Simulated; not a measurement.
# CH₄O (triplet): correlated methods under varied settings at distance O1–H3 along a hydrogen transfer = 1.166 Å

What do other methods, bases and active spaces give for CH₄O (triplet) at this geometry, and how long do they take?

Method: the settings change from run to run; program: unnamed code, Gaussian basis.

### 1 What is computed

The geometry derives from fragments relaxed apart (PBE0/def2-TZVP) and kept rigid, so it is no stationary point. A hydrogen atom is moved between rigid fragments.

6 atoms, charge 0, spin multiplicity 3.

Atoms are counted from 1 here; the program's logs count them from 0.

Bond lengths: O1–H2 0.960 Å, O1–H3 1.166 Å, H3–C4 1.173 Å, C4–H5 1.079 Å, C4–H6 1.079 Å. Angles: H2–O1–H3 105.1°, O1–H3–C4 180.0°, H3–C4–H5 112.6°, H3–C4–H6 112.6°, H5–C4–H6 134.8°.

### 2 HF/6-31G

in.yaml

```yaml
crystal:
  periodic: [false, false, false]
  atoms:
    - {symbol: O, position_ang: [-1.078828, -0.029147, 0.000000]}
    - {symbol: H, position_ang: [-1.328138, 0.897428, 0.000000]}
    - {symbol: H, position_ang: [0.087172, -0.029147, 0.000000]}
    - {symbol: C, position_ang: [1.260172, -0.029147, 0.000000]}
    - {symbol: H, position_ang: [1.674640, -0.029147, 0.996161]}
    - {symbol: H, position_ang: [1.674640, -0.029147, -0.996161]}
basis:
  gaussian: {orbitals: 6-31G, point_charges: [{charge: 1.00, position_ang: [6.520, 0.241, 0.590]}]}
magnetization: {spin_polarized: true, initial_magnetization: 2}
hamiltonian: {xc: hf}
output: {forces: true, orbitals: {seedname: orbitals}}
```

Run with:

```sh
dft run in.yaml --threads 1 --pin off --events-out ev --progress --plain --max-ram 2393MiB
```

Output:

```text
Functional definition: HF
  name "HF"
  cite "Fock, Z. Phys. 61, 126 (1930) doi:10.1007/BF01340294"
  parent pbe
  exchange = exact_x
  correlation = 0
330 factors; integrals over basis functions are off by at most 3.0e-4 eV
mean field evaluation 1: about -3123.1673 eV, gradient 1.9e1 eV
mean field evaluation 2: about -3123.1691 eV, gradient 1.9e1 eV
mean field evaluation 4: about -3125.2474 eV, gradient 2.7e0 eV
mean field evaluation 8: about -3125.3881 eV, gradient 2.8e-1 eV
mean field evaluation 16: about -3123.9607 eV, gradient 2.0e-1 eV
mean field -3125.39102497 eV, -114.8560017017 hartree, gradient 2.4e-5 eV, S^2 2.043806; 0 other end points of the search recorded, 0 dependent functions left out
the calculation of the forces begins
reference -3125.39102497 eV, -114.8560017017 hartree; 10, 8 occupied and 16, 18 virtual orbitals, 330 factors
Total energy: -3125.39102497 eV, -114.8560017017 hartree
Atom 0 at    -1.078828    -0.029147     0.000000 Å, force    -2.774298    -0.153830     0.008580 eV/Å
Atom 1 at    -1.328138     0.897428     0.000000 Å, force    -0.087670     0.261415    -0.006125 eV/Å
Atom 2 at     0.087172    -0.029147     0.000000 Å, force     1.379788    -0.291496     0.001755 eV/Å
Atom 3 at     1.260172    -0.029147     0.000000 Å, force     0.482068     0.309546    -0.011045 eV/Å
Atom 4 at     1.674640    -0.029147     0.996161 Å, force     0.496267    -0.056864    -0.551421 eV/Å
Atom 5 at     1.674640    -0.029147    -0.996161 Å, force     0.505458    -0.057481     0.559633 eV/Å
Dipole moment:     0.038572     0.416771    -0.008367 e Å
```

Run time: 0.18 s. Hardware: 1 thread of Intel Xeon Platinum 8488C, shared host.

From the report: ⟨S²⟩ of the determinant 2.044 (pure triplet: 2.00).

### 3 BCCD on ROHF/6-31G

Edit in.yaml of step 2 so:

```diff
@@ -10,5 +10,4 @@
 basis:
-  gaussian: {orbitals: 6-31G, point_charges: [{charge: 1.00, position_ang: [6.520, 0.241, 0.590]}]}
-magnetization: {spin_polarized: true, initial_magnetization: 2}
-hamiltonian: {xc: hf}
-output: {forces: true, orbitals: {seedname: orbitals}}
+  gaussian: {orbitals: 6-31G}
+magnetization: {spin_polarized: false, initial_magnetization: 2}
+correlation: {method: bccd, electrons: outside_noble_gas}
```

The command is unchanged.

Output, cut to the lines that bear on the results:

```text
Functional definition: HF
  name "HF"
  cite "Fock, Z. Phys. 61, 126 (1930) doi:10.1007/BF01340294"
  parent pbe
[...]
330 factors; integrals over basis functions are off by at most 3.0e-4 eV
[...]
mean field -3124.99248984 eV, -114.8413558056 hartree, gradient 2.2e-6 eV, S^2 2.000000; 4 other end points of the search recorded, 0 dependent functions left out
[...]
determinant -3124.99248984 eV, -114.8413558056 hartree, with singles and doubles -3131.13434065 eV, -115.0670646598 hartree
determinant -3123.62315286 eV, -114.7910336000 hartree, with singles and doubles -3128.98285513 eV, -114.9879990253 hartree
2 core orbitals not correlated: weight in the atoms' cores, before any rotation towards them, 1.000 or more for the frozen orbitals, at most 0.000 for the correlated occupied ones
reference -3124.99248984 eV, -114.8413558056 hartree; 8, 6 occupied and 16, 18 virtual orbitals, 330 factors
second order -5.29896478 eV of doubles, -0.21993891 eV of singles
cycle   1  -6.14254709 eV  change   -7.0e-4 eV  update   6.8e-3
[...]
cycle   8  -6.13982200 eV  change   -1.4e-5 eV  update   1.5e-5
Total energy: -3131.13231184 eV, -115.0669901023 hartree
```

It took 0.72 s on 1 thread of Intel Xeon Platinum 8488C, shared host.

From the report: correlation -6.1398 eV; largest double amplitude 0.04.

### 4 BCCD/cc-pVDZ

Edit in.yaml of step 3 so:

```diff
@@ -10,4 +10,6 @@
 basis:
-  gaussian: {orbitals: 6-31G}
-magnetization: {spin_polarized: false, initial_magnetization: 2}
+  gaussian: {orbitals: cc-pVDZ}
+magnetization: {spin_polarized: true, initial_magnetization: 2}
+hamiltonian: {xc: {name: r2SCAN}}
 correlation: {method: bccd, electrons: outside_noble_gas}
+output: {forces: true}
```

Same command.

Output, cut to the lines that bear on the results:

```text
Functional definition: r2SCAN
  name "r2SCAN"
  cite "Furness, Kaplan, Ning, Perdew & Sun, J. Phys. Chem. Lett. 11, 8208 (2020) doi:10.1021/acs.jpclett.0c02405"
  cite "Furness, Kaplan, Ning, Perdew & Sun, J. Phys. Chem. Lett. 11, 9248 (2020) doi:10.1021/acs.jpclett.0c03077"
  parent r2scan
[...]
433 factors; integrals over basis functions are off by at most 1.4e-3 eV
[...]
mean field -3142.95375365 eV, -115.5014200762 hartree, gradient 2.8e-6 eV, S^2 2.012538; 1 other end points of the search recorded, 0 dependent functions left out
2 core orbitals not correlated: weight in the atoms' cores, before any rotation towards them, 1.000 or more for the frozen orbitals, at most 0.000 for the correlated occupied ones
reference -3126.44399774 eV, -114.8946977370 hartree; 8, 6 occupied and 38, 40 virtual orbitals, 433 factors
second order -8.73624690 eV of doubles, -0.22442520 eV of singles
cycle   1  -9.25866608 eV  change   -3.0e-1 eV  update   5.7e-2
[...]
cycle  13  -9.52873315 eV  change   -1.3e-6 eV  update   1.0e-6
[...]
Total energy: -3135.97273089 eV, -115.2448722215 hartree
Atom 0 at    -1.078828    -0.029147     0.000000 Å, force    -1.365175    -1.008076    -0.000000 eV/Å
Atom 1 at    -1.328138     0.897428     0.000000 Å, force     0.244299     0.796802     0.000000 eV/Å
Atom 2 at     0.087172    -0.029147     0.000000 Å, force    -1.218233     0.028678    -0.000000 eV/Å
Atom 3 at     1.260172    -0.029147     0.000000 Å, force     0.939955     0.268293    -0.000000 eV/Å
Atom 4 at     1.674640    -0.029147     0.996161 Å, force     0.699577    -0.042848     0.277941 eV/Å
Atom 5 at     1.674640    -0.029147    -0.996161 Å, force     0.699577    -0.042848    -0.277941 eV/Å
Dipole moment:     0.192833     0.308008    -0.000000 e Å
```

It took 7.5 s on 1 thread of Intel Xeon Platinum 8488C, shared host; peak memory 0.27 GiB.

From the report: ⟨S²⟩ of the determinant 2.013 (pure triplet: 2.00); correlation -9.5287 eV; largest double amplitude 0.04. The orbitals are Kohn-Sham ones, so correlation energy and T1 don't compare with those on Hartree-Fock orbitals.

### 5 BCCD(T) on UHF/cc-pVDZ

Edit in.yaml of step 4 so:

```diff
@@ -12,4 +12,3 @@
 magnetization: {spin_polarized: true, initial_magnetization: 2}
-hamiltonian: {xc: {name: r2SCAN}}
-correlation: {method: bccd, electrons: outside_noble_gas}
+correlation: {method: bccd_t, electrons: outside_noble_gas}
 output: {forces: true}
```

Same command.

Output, cut to the lines that bear on the results:

```text
Functional definition: HF
  name "HF"
  cite "Fock, Z. Phys. 61, 126 (1930) doi:10.1007/BF01340294"
  parent pbe
[...]
433 factors; integrals over basis functions are off by at most 1.4e-3 eV
[...]
mean field -3126.80422530 eV, -114.9079358556 hartree, gradient 1.3e-6 eV, S^2 2.042743; 4 other end points of the search recorded, 0 dependent functions left out
determinant -3126.80422530 eV, -114.9079358556 hartree, with singles and doubles -3136.01142968 eV, -115.2462943759 hartree
determinant -3125.15762326 eV, -114.8474243467 hartree, with singles and doubles -3133.99534965 eV, -115.1722048011 hartree
2 core orbitals not correlated: weight in the atoms' cores, before any rotation towards them, 1.000 or more for the frozen orbitals, at most 0.000 for the correlated occupied ones
reference -3126.80422530 eV, -114.9079358556 hartree; 8, 6 occupied and 38, 40 virtual orbitals, 433 factors
second order -8.29919534 eV of doubles, -0.00000000 eV of singles
cycle   1  -9.19170205 eV  change    1.6e-2 eV  update   4.5e-3
[...]
cycle  11  -9.19374341 eV  change   -1.3e-6 eV  update   7.4e-7
perturbative correction -0.19754442 eV, -0.0072596235 hartree
[...]
Total energy: -3136.19551313 eV, -115.2530593178 hartree
Atom 0 at    -1.078828    -0.029147     0.000000 Å, force    -1.331920    -1.102847    -0.000000 eV/Å
Atom 1 at    -1.328138     0.897428     0.000000 Å, force     0.226988     0.889519    -0.000000 eV/Å
Atom 2 at     0.087172    -0.029147     0.000000 Å, force    -1.273416     0.026168    -0.000000 eV/Å
Atom 3 at     1.260172    -0.029147     0.000000 Å, force     0.957115     0.274485    -0.000000 eV/Å
Atom 4 at     1.674640    -0.029147     0.996161 Å, force     0.710616    -0.043662     0.319637 eV/Å
Atom 5 at     1.674640    -0.029147    -0.996161 Å, force     0.710616    -0.043662    -0.319637 eV/Å
Dipole moment:     0.192198     0.304715     0.000000 e Å
```

Wall time 8 s (1 thread of Intel Xeon Platinum 8488C, shared host); peak memory 0.26 GiB.

From the report: ⟨S²⟩ of the determinant 2.043 (pure triplet: 2.00); correlation -9.3913 eV; largest double amplitude 0.04.

### 6 All runs side by side

Where basis and cores are those of an earlier UCCSDT(Q)/cc-pVDZ run (-3136.2329 eV), and the state is the same kind, the miss against it is given.

| level | correlated | functions | energy (eV) | from UCCSDT(Q) (meV) | time |
| --- | --- | --- | --- | --- | --- |
| HF/6-31G (beside a point charge) |  | 26 | -3125.3910 |  | 0.18 s |
| BCCD on ROHF/6-31G | outside noble gas | 26 | -3131.1323 |  | 0.72 s |
| BCCD/cc-pVDZ (on r2SCAN orbitals) | outside noble gas | 48 | -3135.9727 | 260.2 | 7.5 s |
| BCCD(T) on UHF/cc-pVDZ | outside noble gas | 48 | -3136.1955 | 37.4 | 8 s |

### 7 What came out

```
            quantity                                     value
                runs                                         4
            quickest  HF/6-31G (beside a point charge), 0.18 s
             slowest               BCCD(T) on UHF/cc-pVDZ, 8 s
nearest to UCCSDT(Q)        BCCD(T) on UHF/cc-pVDZ (+37.4 meV)
```

**Reading.** Total energies in different bases or with other cores can't be set against each other. BCCD(T) on UHF/cc-pVDZ took 45 times as long as HF/6-31G (beside a point charge). Among the comparable runs the misses span +37 to +260 meV.
